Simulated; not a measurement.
Candidates compared on computed values. A storage capacitor needs a fixed capacitance, and at a given film thickness the permittivity sets the area; how thin a film may be depends on its barriers, which grow with the gap.

The yardstick is sapphire. Film 4 nm, capacitance 5 fF, 0.5 V across it, a pillar 20 nm in diameter (0.0628 μm around).

Computed with a plane-wave PAW program. ε₀: PBE, linear response, mean over directions (which differ by under 30 %); gap: HSE06, on its own or a semilocal cell; the largest Born charge: PBE, a third of the trace, mean by element; E above lowest phase: r²SCAN, against the lowest phase of the formula computed here. Cells of the HSE06 gaps: its own cell for BaF2, CaF2, ZnS, CsI, CsBr, sapphire; the r²SCAN cell for CsCl.

Runs started from generated or typed cells of the structure named: CaF2; ZnS; CsCl (for some of its values); sapphire (for some of its values). Spin–orbit coupling is left out unless named; in separate runs it moves the gap by CsI −0.23 eV (r²SCAN), CsBr −0.17 eV (r²SCAN), CsCl −0.06 eV (r²SCAN); it moves the gap of BaF2 by under 0.05 eV.

```tsv
crystal	ε₀ (static)	E_g (eV)	largest Born charge (e)	E above lowest phase (meV/atom)	measured ε₀
BaF2 (fluorite)	9.12	8.74	2.6	–	–
CaF2 (fluorite)	8.73	9.35	2.4	–	–
ZnS (wurtzite)	9.24	3.35	2.0	3	–
CsI (CsCl type)	9.25	4.73	1.3	0	–
CsBr (CsCl type)	9.63	5.50	1.3	0	6.50
CsCl (CsCl type)	10.3	6.53	1.3	0	7.20
sapphire (α-Al2O3), reference	11.0	8.16	3.0	0	–
```

Working rules: C/A = 8.854 ε₀/t; height = C/(C/A)/perimeter; equivalent oxide thickness = 3.9 t/ε₀; charge = (C/A) × V, with 1 fF·V/μm² = 0.1 μC/cm².

**Question.** From the table, find capacitance, pillar height, EOT and charge for CsBr.

**Answer.** 
1. C/A = 8.854 × 9.63/4 = 21.32 fF/μm²
2. pillar height: 5/21.32/0.0628 = 3.7 μm
3. EOT: 3.9 × 4/9.63 = 1.62 nm
4. charge: 0.1 × 21.32 × 0.5 = 1.1 μC/cm²

**Question.** Rank all rows by pillar height, lowest first.

**Answer.** The same steps for every row:

```csv
crystal,capacitance (fF/μm²),pillar height (μm),EOT (nm),charge (μC/cm²)
BaF2 (fluorite),20.19,3.9,1.71,1.0
CaF2 (fluorite),19.32,4.1,1.79,0.97
ZnS (wurtzite),20.45,3.9,1.69,1.0
CsI (CsCl type),20.47,3.9,1.69,1.0
CsBr (CsCl type),21.32,3.7,1.62,1.1
CsCl (CsCl type),22.80,3.5,1.51,1.1
"sapphire (α-Al2O3), reference",24.35,3.3,1.42,1.2
```

By pillar height (lowest first): sapphire (3.3 ± 1.5) ≈ CsCl (3.5 ± 1.6) ≈ CsBr (3.7 ± 1.7) ≈ CsI (3.9 ± 1.8) ≈ ZnS (3.9 ± 1.8) ≈ BaF2 (3.9 ± 1.8) ≈ CaF2 (4.1 ± 1.9). The ± follows from allowances picked for this note (ε₀ 46 %, the root-mean-square miss of the measured rows, 6 % for the model), carried to first order and added in quadrature; ≈ joins neighbours closer than their two ± added in quadrature. On this figure 0 of 6 candidates do clearly better than the reference.

ε₀, computed minus measured: CsBr +48 %, CsCl +43 %.

ε₀ near a polar instability depends steeply on volume, functional and temperature; interfacial dead layers lower it in films, and curvature is ignored. HSE06 gaps come from coarse meshes and special points. Where several phases of a formula are at hand, those over 0.1 eV/atom above the lowest were not drawn (by r²SCAN where it compared them, else by the largest value; a layered or molecular lowest phase counts only with a dispersion term); other phases could lie lower still. Crystals of Pb, Bi, Tl or Hg, those whose gap spin–orbit coupling moves by over 0.3 eV, and those of Te, I or Sb with no such test at hand were not drawn. The rows are a sample and no shortlist: familiar crystals first, some related and some not, whatever their agreement with measurement; tables with many equal figures were not kept. Limits of the draw: gap over 2.8 eV, ε₀ of 8 to 250, no mode under 5 cm⁻¹; for ε, a gap over 0.5 eV at its level, values under 300, no layered crystals; no unfamiliar magnets, and cubic perovskites only if shown or known to be stable. As a rule kept out of such tables: 4f compounds, open-shell compounds run without a Hubbard term, cells found unstable in the tests at hand, cells close to a higher symmetry, and runs set to a pressure or over 12 % in volume from the crystal's fullest run. A dash marks a value that is not given here.

A measured value of the kinds listed is shown where the reference table holds a checked lead value of that kind for the structure, not marked there as doubtful, approximate or recalled, whatever its agreement with ours; values from the Materials Project, the COD, web pages and sources after 2024 are not used, and direct gaps only where our runs find the gap direct. Measured values: CsBr ε₀ (temperature not stated), as given in Stupka 2014, arXiv:1601.08107. CsCl ε₀ (room temperature), as given in Hong et al. 2013, arXiv:1307.0132. Differences from them hold thermal and zero-point effects unless the basis says static lattice.
